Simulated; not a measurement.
# AlH₂+ (triplet): one geometry, many settings at angle H2–Al1–H3 = 155.2°

What do other methods and options give for AlH₂+ (triplet) at this geometry, and how long do they take?

Method: the settings change from run to run; program: unnamed code, Gaussian basis.

14 further runs of the same task are left out: 9 that didn't finish, 5 set aside as unsound or not needed.

## (1) The system

The geometry derives from a PBE0/def2-TZVP stationary point (not a proven minimum). One angle is set to the value named; bond lengths are kept.

3 atoms, charge 1, spin multiplicity 3.

Atoms are counted from 1 here; the program's logs count them from 0.

Bond lengths: Al1–H2 1.722 Å, Al1–H3 1.722 Å. Angles: H2–Al1–H3 155.2°.

## (2) CASCI(2,7)/def2-SVP

in.yaml reads:

```yaml
crystal:
  periodic: [false, false, false]
  atoms:
    - {symbol: Al, position_ang: [0.000000, 0.000000, -0.025710]}
    - {symbol: H, position_ang: [0.000000, 1.682033, 0.344109]}
    - {symbol: H, position_ang: [0.000000, -1.682033, 0.344109]}
basis:
  gaussian: {orbitals: def2-SVP}
total_charge: 1
magnetization: {spin_polarized: false, initial_magnetization: 2}
correlation: {active_space: {window: {electrons: 2, orbitals: 7}, fixed_orbitals: true}}
```

Run with:

```sh
> dft run in.yaml --threads 1 --pin off --events-out ev --progress --plain --max-ram 2393MiB
```

What it wrote:

```text
Functional definition: HF
  name "HF"
  cite "Fock, Z. Phys. 61, 126 (1930) doi:10.1007/BF01340294"
  parent pbe
  exchange = exact_x
  correlation = 0
264 factors; integrals over basis functions are off by at most 1.3e-3 eV
mean field evaluation 1: about -6599.2432 eV, gradient 4.9e0 eV
mean field evaluation 2: about -6599.2453 eV, gradient 4.9e0 eV
mean field evaluation 4: about -6599.5485 eV, gradient 5.3e-1 eV
mean field evaluation 8: about -6599.5820 eV, gradient 9.8e-2 eV
mean field evaluation 16: about -6599.5919 eV, gradient 1.8e-2 eV
mean field evaluation 32: about -6599.5810 eV, gradient 1.1e-1 eV
mean field -6599.59179412 eV, -242.5305250698 hartree, gradient 3.3e-6 eV, S^2 2.000000; 9 other end points of the search recorded, 0 dependent functions left out
reference -6599.59179412 eV, -242.5305250698 hartree; 8, 6 occupied and 20, 22 virtual orbitals, 264 factors
state -6599.59682509 eV, -242.5307099546 hartree
Total energy: -6599.59682509 eV, -242.5307099546 hartree
```

Wall time 0.15 s (1 thread of Arm Neoverse V2, shared host).

From the report: 37 determinants; active occupations 1.00, 1.00, 0.00, 0.00, 0.00, 0.00, 0.00.

## (3) FCI/STO-3G

Changes to in.yaml since step 2:

```diff
@@ -7,5 +7,5 @@
 basis:
-  gaussian: {orbitals: def2-SVP}
+  gaussian: {orbitals: STO-3G}
 total_charge: 1
 magnetization: {spin_polarized: false, initial_magnetization: 2}
-correlation: {active_space: {window: {electrons: 2, orbitals: 7}, fixed_orbitals: true}}
+correlation: {method: fci, electrons: outside_noble_gas}
```

Launched as before.

What it wrote:

```text
Functional definition: HF
  name "HF"
  cite "Fock, Z. Phys. 61, 126 (1930) doi:10.1007/BF01340294"
  parent pbe
  exchange = exact_x
  correlation = 0
163 factors; integrals over basis functions are off by at most 2.7e-8 eV
mean field evaluation 1: about -6523.8450 eV, gradient 4.7e0 eV
mean field evaluation 2: about -6523.8596 eV, gradient 4.7e0 eV
mean field evaluation 4: about -6524.2276 eV, gradient 1.0e0 eV
mean field evaluation 8: about -6524.2745 eV, gradient 1.0e-2 eV
mean field -6524.27446033 eV, -239.7626641050 hartree, gradient 1.8e-6 eV, S^2 2.000000; 0 other end points of the search recorded, 0 dependent functions left out
mean field evaluation 16: about -6524.3984 eV, gradient 2.8e0 eV
5 core orbitals not correlated: weight in the atoms' cores, before any rotation towards them, 0.999 or more for the frozen orbitals, at most 0.001 for the correlated occupied ones
reference -6524.27446033 eV, -239.7626641050 hartree; 3, 1 occupied and 3, 5 virtual orbitals, 163 factors
state -6525.72133378 eV, -239.8158357235 hartree
Total energy: -6525.72133378 eV, -239.8158357235 hartree
```

Wall time 0.06 s (1 thread of Arm Neoverse V2, shared host).

From the report: 60 determinants, symmetry B2.

## (4) CASCI(2,8)/6-31++G**

Changes to in.yaml since step 3:

```diff
@@ -7,5 +7,7 @@
 basis:
-  gaussian: {orbitals: STO-3G}
+  gaussian: {orbitals: "6-31++G**"}
 total_charge: 1
 magnetization: {spin_polarized: false, initial_magnetization: 2}
-correlation: {method: fci, electrons: outside_noble_gas}
+correlation: {active_space: {window: {electrons: 2, orbitals: 8}, fixed_orbitals: true, states: [{multiplicity: 3, weights: [1, 1]}]}}
+accuracy: high
+output: {forces: true}
```

The command is unchanged.

What it wrote, cut to the lines that bear on the results:

```text
Functional definition: HF
  name "HF"
  cite "Fock, Z. Phys. 61, 126 (1930) doi:10.1007/BF01340294"
  parent pbe
[...]
591 factors; integrals over basis functions are off by at most 3.5e-9 eV
[...]
mean field -6601.37878020 eV, -242.5961955970 hartree, gradient 1.5e-8 eV, S^2 2.000000; 9 other end points of the search recorded, 0 dependent functions left out
reference -6601.37878020 eV, -242.5961955970 hartree; 8, 6 occupied and 27, 29 virtual orbitals, 591 factors
state -6601.37908887 eV, -242.5962069404 hartree
state -6599.70835242 eV, -242.5348085084 hartree
[...]
WARN: the results are in doubt because the forces break the atoms' symmetry
Total energy: -6600.54372064 eV, -242.5655077244 hartree
Atom 0 at     0.000000     0.000000    -0.025710 Å, force     0.000000    -3.281998    -1.099453 eV/Å
Atom 1 at     0.000000     1.682033     0.344109 Å, force    -0.000000     1.887448     0.910523 eV/Å
Atom 2 at     0.000000    -1.682033     0.344109 Å, force    -0.000000     1.394550     0.188929 eV/Å
Dipole moment:    -0.000000     0.448340     0.137473 e Å
In doubt: the forces break the atoms' symmetry
```

Wall time 0.57 s (1 thread of Arm Neoverse V2, shared host).

From the report: 40 determinants; active occupations (of the averaged states) 1.00, 0.50, 0.50, 0.00, 0.00, 0.00, 0.00, 0.00. The program marks this result as in doubt; its last lines say why.

## (5) NEVPT2(4,4)/STO-3G

in.yaml reads:

```yaml
crystal:
  periodic: [false, false, false]
  atoms:
    - {symbol: Al, position_ang: [0.000000, 0.000000, -0.025710]}
    - {symbol: H, position_ang: [0.000000, 1.682033, 0.344109]}
    - {symbol: H, position_ang: [0.000000, -1.682033, 0.344109]}
basis:
  gaussian: {orbitals: STO-3G}
total_charge: 1
magnetization: {spin_polarized: false, initial_magnetization: 2}
correlation: {method: sc_nevpt2, electrons: outside_noble_gas, active_space: {window: {electrons: 4, orbitals: 4}, states: [{multiplicity: 3, weights: [1, 1, 1, 1]}], root: 2}}
```

Same command.

What it wrote, cut to the lines that bear on the results:

```text
Functional definition: HF
  name "HF"
  cite "Fock, Z. Phys. 61, 126 (1930) doi:10.1007/BF01340294"
  parent pbe
[...]
163 factors; integrals over basis functions are off by at most 2.7e-8 eV
[...]
mean field -6524.27446033 eV, -239.7626641050 hartree, gradient 1.8e-6 eV, S^2 2.000000; 0 other end points of the search recorded, 0 dependent functions left out
reference -6524.27446033 eV, -239.7626641050 hartree; 8, 6 occupied and 3, 5 virtual orbitals, 163 factors
state -6524.49069912 eV, -239.7706107341 hartree
state -6522.24424904 eV, -239.6880552164 hartree
state -6520.61240883 eV, -239.6280861947 hartree
state -6519.51881623 eV, -239.5878974079 hartree
state -6524.49069912 eV, -239.7706107341 hartree; corrected -6525.15762146 eV, -239.7951196779 hartree
state -6522.24424904 eV, -239.6880552164 hartree; corrected -6522.50681173 eV, -239.6977042172 hartree
state -6520.61240883 eV, -239.6280861947 hartree; corrected -6520.88169373 eV, -239.6379822321 hartree
state -6519.51881623 eV, -239.5878974079 hartree; corrected -6521.25471471 eV, -239.6516905004 hartree
Total energy: -6520.88169373 eV, -239.6379822321 hartree
```

Run time: 0.09 s. Hardware: 1 thread of Arm Neoverse V2, shared host.

From the report: 8 determinants; active occupations (of the averaged states) 1.48, 1.39, 0.61, 0.51.

## (6) CCSD(T) on ROHF/def2-TZVP

in.yaml reads:

```yaml
crystal:
  periodic: [false, false, false]
  atoms:
    - {symbol: Al, position_ang: [0.000000, 0.000000, -0.025710]}
    - {symbol: H, position_ang: [0.000000, 1.682033, 0.344109]}
    - {symbol: H, position_ang: [0.000000, -1.682033, 0.344109]}
basis:
  gaussian: {orbitals: def2-TZVP}
total_charge: 1
magnetization: {spin_polarized: false, initial_magnetization: 2}
correlation: {method: ccsd_t, electrons: outside_noble_gas}
scf: {lower_state_search: full}
output: {forces: true}
```

Same command.

What it wrote, cut to the lines that bear on the results:

```text
Functional definition: HF
  name "HF"
  cite "Fock, Z. Phys. 61, 126 (1930) doi:10.1007/BF01340294"
  parent pbe
[...]
326 factors; integrals over basis functions are off by at most 1.2e-3 eV
[...]
mean field -6601.95709576 eV, -242.6174483018 hartree, gradient 4.9e-6 eV, S^2 2.000000; 19 other end points of the search recorded, 0 dependent functions left out
[...]
determinant -6601.95709576 eV, -242.6174483018 hartree, with singles and doubles -6603.87477463 eV, -242.6879217004 hartree
determinant -6601.94845245 eV, -242.6171306660 hartree, with singles and doubles -6603.96724325 eV, -242.6913198596 hartree
determinant -6601.93542858 eV, -242.6166520476 hartree, with singles and doubles -6603.91435000 eV, -242.6893760686 hartree
determinant -6600.58281752 eV, -242.5669445083 hartree, with singles and doubles -6602.52898310 eV, -242.6384647739 hartree
[...]
5 core orbitals not correlated: weight in the atoms' cores, before any rotation towards them, 1.000 or more for the frozen orbitals, at most 0.000 for the correlated occupied ones
reference -6601.93542858 eV, -242.6166520476 hartree; 3, 1 occupied and 41, 43 virtual orbitals, 326 factors
second order -1.21140346 eV of doubles, -0.19150041 eV of singles
cycle   1  -1.98188451 eV  change   -1.2e-6 eV  update   4.5e-6
[...]
cycle   5  -1.98188169 eV  change    6.2e-7 eV  update   4.2e-7
perturbative correction -0.04753282 eV, -0.0017467989 hartree
[...]
WARN: the results are in doubt because the forces break the atoms' symmetry
Total energy: -6603.96484308 eV, -242.6912316551 hartree
Atom 0 at     0.000000     0.000000    -0.025710 Å, force    -0.000000     0.107109    -2.246299 eV/Å
Atom 1 at     0.000000     1.682033     0.344109 Å, force    -0.000000     0.890169     1.111375 eV/Å
Atom 2 at     0.000000    -1.682033     0.344109 Å, force     0.000000    -0.997278     1.134924 eV/Å
Dipole moment:     0.000000    -0.012403     0.302033 e Å
In doubt: the forces break the atoms' symmetry
```

It took 4 s on 1 thread of Arm Neoverse V2, shared host.

From the report: correlation -2.0294 eV; T1 0.088; largest double amplitude 0.11. The program marks this result as in doubt; its last lines say why.

## (7) CISD/cc-pVTZ

in.yaml reads:

```yaml
crystal:
  periodic: [false, false, false]
  atoms:
    - {symbol: Al, position_ang: [0.000000, 0.000000, -0.025710]}
    - {symbol: H, position_ang: [0.000000, 1.682033, 0.344109]}
    - {symbol: H, position_ang: [0.000000, -1.682033, 0.344109]}
basis:
  gaussian: {orbitals: cc-pVTZ}
total_charge: 1
magnetization: {spin_polarized: false, initial_magnetization: 2}
correlation: {active_space: {ras: {orbitals: [1, 2, 54], electrons: 4, max_holes: 2, max_particles: 2}, fixed_orbitals: true}}
accuracy: high
output: {forces: true}
```

The command is unchanged.

What it wrote, cut to the lines that bear on the results:

```text
Functional definition: HF
  name "HF"
  cite "Fock, Z. Phys. 61, 126 (1930) doi:10.1007/BF01340294"
  parent pbe
[...]
895 factors; integrals over basis functions are off by at most 3.4e-9 eV
[...]
mean field -6602.07260885 eV, -242.6216933297 hartree, gradient 2.0e-8 eV, S^2 2.000000; 9 other end points of the search recorded, 0 dependent functions left out
reference -6602.07260885 eV, -242.6216933297 hartree; 8, 6 occupied and 54, 56 virtual orbitals, 895 factors
state -6604.07329802 eV, -242.6952173007 hartree
[...]
WARN: the results are in doubt because the forces break the atoms' symmetry
Total energy: -6604.07329802 eV, -242.6952173007 hartree
Atom 0 at     0.000000     0.000000    -0.025710 Å, force    -0.000000    -0.142640    -2.276331 eV/Å
Atom 1 at     0.000000     1.682033     0.344109 Å, force     0.000000     1.100866     1.153846 eV/Å
Atom 2 at     0.000000    -1.682033     0.344109 Å, force    -0.000000    -0.958226     1.122485 eV/Å
Dipole moment:     0.000000     0.012223     0.299986 e Å
In doubt: the forces break the atoms' symmetry
```

It took 5.5 s on 1 thread of Arm Neoverse V2, shared host; peak memory 0.4 GiB.

From the report: 19,935 determinants. Mind the lines of doubt at the end of the log.

## (8) The runs in one table

 † marks a result that the program doubts.

```
                                            level         correlated  functions  energy (eV)    time
                              CASCI(2,7)/def2-SVP                            28   -6599.5968  0.15 s
                                       FCI/STO-3G  outside noble gas         11   -6525.7213  0.06 s
  CASCI(2,8)/6-31++G** (mean of several states) †                            35   -6600.5437  0.57 s
NEVPT2(4,4)/STO-3G (excited root 2 of an average)  outside noble gas         11   -6520.8817  0.09 s
                      CCSD(T) on ROHF/def2-TZVP †  outside noble gas         49   -6603.9648     4 s
                                   CISD/cc-pVTZ †  outside noble gas         62   -6604.0733   5.5 s
```

## (9) What came out

| quantity | value |
| --- | --- |
| runs | 6 |
| quickest | FCI/STO-3G, 0.06 s |
| slowest | CISD/cc-pVTZ †, 5.5 s |

**Reading.** Total energies in different bases, with other cores or another treatment of relativity can't be set against each other. CISD/cc-pVTZ † took 92 times as long as FCI/STO-3G; the jobs differ in more than the method.
